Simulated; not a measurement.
Q: SnSe in space group Pnma (No. 62; Sn on 4c, Se on 4c) is relaxed with plane-wave PAW LDA. What lattice parameters of the conventional cell result?

A: a = 11.333 Å, b = 4.117 Å, c = 4.313 Å.

Q: Give the free coordinates with the occupied sites.

A: In one choice of origin and axes:

```csv
atom,site,symmetry,x,y,z
Sn,4c,.m.,0.1177,0.7500,0.0942
Se,4c,.m.,0.1423,0.2500,0.5242
```

Q: Is it a metal or does it have a gap at this level?

A: A gap of 0.33 eV, indirect.

Measured, for comparison: gap (eV) 0.91 [compiled measured gap; temperature not stated; as given in Manish Kothakonda, Aaron D. Kaplan, Eric B. Isaacs et al., ACS Materials Au (2022), arXiv:2208.02841] against 0.33 (no spin–orbit coupling). The calculation is for a static lattice.

The LDA relaxation kept the symmetry of its start. A crystal of weakly bound layers computed without a dispersion correction: the cell and the soft elastic constants depend strongly on that. Spin–orbit coupling is left out wherever it is not named.

Potentials: the earlier of the program's two PAW sets. The files were generated under PBE; for other functionals the program regenerates the frozen cores, and for LDA and PBEsol the local potential too.
